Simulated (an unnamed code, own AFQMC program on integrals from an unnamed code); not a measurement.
# AlO (doublet): AFQMC on the coupled-cluster ladder as a fragment species, def2-TZVP, part 2 of 2

unnamed code, Gaussian basis, and an in-house AFQMC program on its integrals; all values are calculated; def2-TZVP, frozen cores. The steps go on from the part before.

**9. CCSDT(Q) on UHF**

Input file in.yaml:

```yaml
crystal:
  periodic: [false, false, false]
  atoms:
    - {symbol: Al, position_ang: [0.708941, -0.856321, 0.541063]}
    - {symbol: O, position_ang: [1.645139, -1.985979, 1.257157]}
basis:
  gaussian: {orbitals: def2-TZVP}
magnetization: {spin_polarized: true, initial_magnetization: 1}
correlation: {method: ccsdt_q, electrons: outside_noble_gas}
```

On the command line:

```console
dft run in.yaml --threads 1 --pin off --events-out ev --progress --plain --max-ram 16896MiB --backend cuda --devices 0, --max-vram 18GiB
```

The log of the run, cut to the lines that bear on the results:

```text
Functional definition: HF
  name "HF"
  cite "Fock, Z. Phys. 61, 126 (1930) doi:10.1007/BF01340294"
  parent pbe
[...]
791 factors; integrals over basis functions are off by at most 1.7e-7 eV
[...]
mean field -8620.32429812 eV, -316.7910748903 hartree, gradient 2.1e-6 eV, S^2 0.916295; 20 other end points of the search recorded, 0 dependent functions left out
determinant -8620.32429812 eV, -316.7910748903 hartree, with singles and doubles -8627.38687102 eV, -317.0506196572 hartree
determinant -8620.29895342 eV, -316.7901434896 hartree, with singles and doubles -8627.34287200 eV, -317.0490027228 hartree
determinant -8619.97935854 eV, -316.7783985946 hartree, with singles and doubles -8627.86013837 eV, -317.0680119115 hartree
determinant -8617.90872391 eV, -316.7023041755 hartree, with singles and doubles -8624.00589297 eV, -316.9263710057 hartree
determinant -8617.20259412 eV, -316.6763543841 hartree, with singles and doubles -8623.72296753 eV, -316.9159736875 hartree
determinant -8620.32429812 eV, -316.7910748903 hartree, with singles and doubles -8627.29293244 eV, -317.0471674780 hartree
determinant -8620.29895342 eV, -316.7901434896 hartree, with singles and doubles -8627.29798090 eV, -317.0473530054 hartree
determinant -8619.97935854 eV, -316.7783985946 hartree, with singles and doubles -8627.89753420 eV, -317.0693861828 hartree
6 core orbitals not correlated: weight in the atoms' cores, before any rotation towards them, 1.000 or more for the frozen orbitals, at most 0.000 for the correlated occupied ones
reference -8619.97935854 eV, -316.7783985946 hartree; 5, 4 occupied and 57, 58 virtual orbitals, 791 factors
second order -7.07743294 eV of doubles, -0.00000000 eV of singles
cycle   1  -7.17858498 eV  change   -1.0e-1 eV  update   1.3e-1
[...]
cycle  26  -8.36706141 eV  change   -1.4e-7 eV  update   2.4e-7
perturbative correction -0.06986622 eV, -0.0025675363 hartree
Total energy: -8628.41628618 eV, -317.0884499663 hartree
```

It took 16 s on 1 × NVIDIA H100 80GB HBM3 with 1 thread of AMD EPYC 7R13 (Zen 3), shared host; peak host memory 1.9 GiB.

From the report: ⟨S²⟩ of the determinant 0.807 (pure doublet: 0.75); correlation -8.4369 eV; T1 0.114; largest double amplitude 0.11.

**10. CCSD(T) on UHF**

Input file in.yaml:

```yaml
crystal:
  periodic: [false, false, false]
  atoms:
    - {symbol: Al, position_ang: [0.708941, -0.856321, 0.541063]}
    - {symbol: O, position_ang: [1.645139, -1.985979, 1.257157]}
basis:
  gaussian: {orbitals: def2-TZVPP}
magnetization: {spin_polarized: true, initial_magnetization: 1}
correlation: {method: ccsd_t, electrons: outside_noble_gas}
```

The command is unchanged.

The log of the run, cut to the lines that bear on the results:

```text
Functional definition: HF
  name "HF"
  cite "Fock, Z. Phys. 61, 126 (1930) doi:10.1007/BF01340294"
  parent pbe
[...]
462 factors; integrals over basis functions are off by at most 1.1e-3 eV
[...]
mean field -8620.32700160 eV, -316.7911742414 hartree, gradient 3.0e-6 eV, S^2 0.916924; 20 other end points of the search recorded, 0 dependent functions left out
determinant -8620.32700160 eV, -316.7911742414 hartree, with singles and doubles -8627.40608356 eV, -317.0513257050 hartree
determinant -8620.30151072 eV, -316.7902374686 hartree, with singles and doubles -8627.36227981 eV, -317.0497159468 hartree
determinant -8619.98258380 eV, -316.7785171208 hartree, with singles and doubles -8627.87898824 eV, -317.0687046316 hartree
determinant -8617.91229194 eV, -316.7024352981 hartree, with singles and doubles -8624.02158683 eV, -316.9269477442 hartree
determinant -8617.20599875 eV, -316.6764795020 hartree, with singles and doubles -8623.73818161 eV, -316.9165327946 hartree
determinant -8620.32700160 eV, -316.7911742414 hartree, with singles and doubles -8627.31180607 eV, -317.0478610710 hartree
determinant -8620.30151072 eV, -316.7902374686 hartree, with singles and doubles -8627.31696332 eV, -317.0480505965 hartree
determinant -8619.98258380 eV, -316.7785171208 hartree, with singles and doubles -8627.91555160 eV, -317.0700483100 hartree
6 core orbitals not correlated: weight in the atoms' cores, before any rotation towards them, 1.000 or more for the frozen orbitals, at most 0.000 for the correlated occupied ones
reference -8619.98258380 eV, -316.7785171208 hartree; 5, 4 occupied and 62, 63 virtual orbitals, 462 factors
second order -7.09780865 eV of doubles, -0.00000000 eV of singles
cycle   1  -7.93296825 eV  change   -4.5e-7 eV  update   2.7e-6
perturbative correction -0.36926114 eV, -0.0135700965 hartree
Total energy: -8628.28481319 eV, -317.0836184231 hartree
```

It took 14 s on 1 × NVIDIA H100 80GB HBM3 with 1 thread of AMD EPYC 7R13 (Zen 3), shared host; peak host memory 1.9 GiB.

From the report: ⟨S²⟩ of the determinant 0.807 (pure doublet: 0.75); correlation -8.3022 eV; T1 0.102; largest double amplitude 0.08.

**11. CCSD(T) on UHF**

Changes to in.yaml since step 10:

```diff
@@ -6,3 +6,3 @@
 basis:
-  gaussian: {orbitals: def2-TZVPP}
+  gaussian: {orbitals: "def2-QZVPP.json"}
 magnetization: {spin_polarized: true, initial_magnetization: 1}
```

Same command.

The log of the run, cut to the lines that bear on the results:

```text
Functional definition: HF
  name "HF"
  cite "Fock, Z. Phys. 61, 126 (1930) doi:10.1007/BF01340294"
  parent pbe
[...]
774 factors; integrals over basis functions are off by at most 7.6e-4 eV
[...]
mean field -8620.60991886 eV, -316.8015712588 hartree, gradient 1.5e-6 eV, S^2 0.924427; 22 other end points of the search recorded, 0 dependent functions left out
determinant -8620.60991886 eV, -316.8015712588 hartree, with singles and doubles -8628.28682016 eV, -317.0836921779 hartree
determinant -8620.58225177 eV, -316.8005545122 hartree, with singles and doubles -8628.23820997 eV, -317.0819057864 hartree
determinant -8620.27163083 eV, -316.7891394032 hartree, with singles and doubles -8628.75991934 eV, -317.1010782522 hartree
determinant -8618.23117012 eV, -316.7141538549 hartree, with singles and doubles -8624.88838971 eV, -316.9588021625 hartree
[...]
determinant -8615.74780411 eV, -316.6228918375 hartree, with singles and doubles -8622.69570407 eV, -316.8782224514 hartree
determinant -8620.60991886 eV, -316.8015712588 hartree, with singles and doubles -8628.09928191 eV, -317.0768002744 hartree
determinant -8620.58225177 eV, -316.8005545122 hartree, with singles and doubles -8628.10482566 eV, -317.0770040035 hartree
determinant -8620.27163083 eV, -316.7891394032 hartree, with singles and doubles -8628.73183714 eV, -317.1000462505 hartree
6 core orbitals not correlated: weight in the atoms' cores, before any rotation towards them, 1.000 or more for the frozen orbitals, at most 0.000 for the correlated occupied ones
reference -8620.27163083 eV, -316.7891394032 hartree; 5, 4 occupied and 116, 117 virtual orbitals, 774 factors
second order -7.70021396 eV of doubles, -0.00000000 eV of singles
cycle   1  -8.46020702 eV  change   -7.1e-7 eV  update   7.1e-6
perturbative correction -0.42012918 eV, -0.0154394627 hartree
Total energy: -8629.15196704 eV, -317.1154857393 hartree
```

Run time: 22 s. Hardware: 1 × NVIDIA H100 80GB HBM3 with 1 thread of AMD EPYC 7R13 (Zen 3), shared host; peak host memory 1.9 GiB.

From the report: ⟨S²⟩ of the determinant 0.809 (pure doublet: 0.75); correlation -8.8803 eV; T1 0.104; largest double amplitude 0.06.

**12. Phaseless AFQMC, CISD trial on UHF**

It reads the integrals that the CCSD(T) run on this determinant wrote.

On the command line:

```console
afqmc ham --method phaseless --trial cisd --walkers 4000 --populations 20 --least-time 60 --time-step 0.005 --steps-per-block 50 --equilibration-blocks 28 --max-blocks 4000 --target-error 0.00018 --factor-cut 1e-05 --start spin_pure --seed 8177 --release-times 0.24,0.51,0.99,1.62,2.4 --release-step 0.03 --release-every 3 --taylor-order 6
```

The log of the run:

```text
orbitals 62  electrons 5 4  factors 429 of 432
reference energy -316.77839661 Eh
CCSD correlation -0.29098762 Eh in 15 cycles, weight of the determinant in the CISD state 0.7299
energy of the start -317.067512 Eh
 block  time / (1/Eh)  mean weight  energy / Eh
     1     0.250  1.0000  -317.068281
     2     0.500  1.0002  -317.072549
     3     0.750  0.9998  -317.075040
     4     1.000  0.9999  -317.076198
     5     1.250  1.0000  -317.078348
     6     1.500  0.9999  -317.079503
     7     1.750  1.0001  -317.080519
     8     2.000  0.9997  -317.081190
     9     2.250  1.0001  -317.082442
    10     2.500  0.9996  -317.083169
    13     3.250  1.0000  -317.083095
    17     4.250  1.0000  -317.083139
    21     5.250  0.9999  -317.083999
    25     6.250  1.0002  -317.085010
    29     7.250  0.9996  -317.082072
    33     8.250  1.0003  -317.087161
    37     9.250  0.9999  -317.085661
    41    10.250  1.0000  -317.081565
    45    11.250  1.0001  -317.084785
    49    12.250  0.9999  -317.083308
    53    13.250  1.0006  -317.083819
    57    14.250  1.0001  -317.083711
    61    15.250  1.0000  -317.084546
    65    16.250  0.9996  -317.083850
    69    17.250  0.9996  -317.082517
    73    18.250  1.0003  -317.082913
    77    19.250  1.0005  -317.087009
    81    20.250  1.0001  -317.084841
    85    21.250  0.9995  -317.084331
    89    22.250  0.9999  -317.084517
    93    23.250  1.0003  -317.082583
    97    24.250  1.0000  -317.084638
   101    25.250  0.9998  -317.081573
   105    26.250  1.0001  -317.083638
   109    27.250  1.0002  -317.082442
   113    28.250  0.9998  -317.084123
   117    29.250  0.9998  -317.085860
   121    30.250  1.0003  -317.083356
   125    31.250  0.9994  -317.083785
   129    32.250  1.0000  -317.085741
   133    33.250  0.9997  -317.084147
   137    34.250  1.0004  -317.082226
   141    35.250  0.9999  -317.080496
   145    36.250  0.9997  -317.081513
   149    37.250  0.9999  -317.085663
   153    38.250  0.9999  -317.082380
   157    39.250  1.0000  -317.083402
   161    40.250  1.0004  -317.083435
   165    41.250  0.9995  -317.082067
   169    42.250  1.0000  -317.085992
   173    43.250  1.0004  -317.080251
   177    44.250  1.0003  -317.083938
   181    45.250  1.0000  -317.084022
   185    46.250  1.0001  -317.081179
   189    47.250  0.9995  -317.081253
   193    48.250  1.0000  -317.084663
error from the spread of 20 populations
released: time / (1/Eh)  energy / Eh  error  mean overlap
  0.24  -317.084435  0.000343  0.9977
  0.51  -317.084763  0.000180  0.9957
  0.99  -317.085215  0.000170  0.9908
  1.62  -317.085631  0.000229  0.9871
  2.40  -317.085869  0.000301  0.9828
energy -317.083609 +/- 0.000276 Eh
```

Energy -8628.2846 ± 0.0075 eV. Caveats: constraint bias not in the error; error above the target.

**13. AFQMC on the ladder**

On the UHF determinant, counted from CCSDT(Q) (a yardstick, not exact):

| level | energy (eV) | from CCSDT(Q) (kJ/mol) | statistical error (kJ/mol) |
| --- | --- | --- | --- |
| HF | -8619.9793 | +814.0 |  |
| MP2 | -8627.0567 | +131.2 |  |
| CCSD | -8627.8975 | +50.1 |  |
| CCSD(T) | -8628.2641 | +14.7 |  |
| CCSDT(Q) | -8628.4163 | 0.0 |  |
| Phaseless AFQMC, CISD trial, step 0.005, 4000 walkers | -8628.2846 | +12.7 | 0.7 |

The functionals' totals stand on their own zeros and serve differences with other points: PBE -8638.156 eV; r2SCAN -8642.031 eV; PBE0 -8638.328 eV; B3LYP -8644.371 eV; wB97M-V -8642.747 eV; B2PLYP -8639.369 eV.

**14. Outcome**

The summary covers parts 1 to 2.

| quantity | value |
| --- | --- |
| CCSD(T) on UHF from CCSDT(Q) | +14.7 kJ/mol |
| Phaseless AFQMC, CISD trial on UHF from CCSDT(Q) | +12.7 ± 0.7 kJ/mol |

In words: On UHF the phaseless walk with the CISD trial lies +12.7 kJ/mol from CCSDT(Q), 18 times its error bar. Error bars are statistical and leave out the constraint, the time step and what remains of the start.
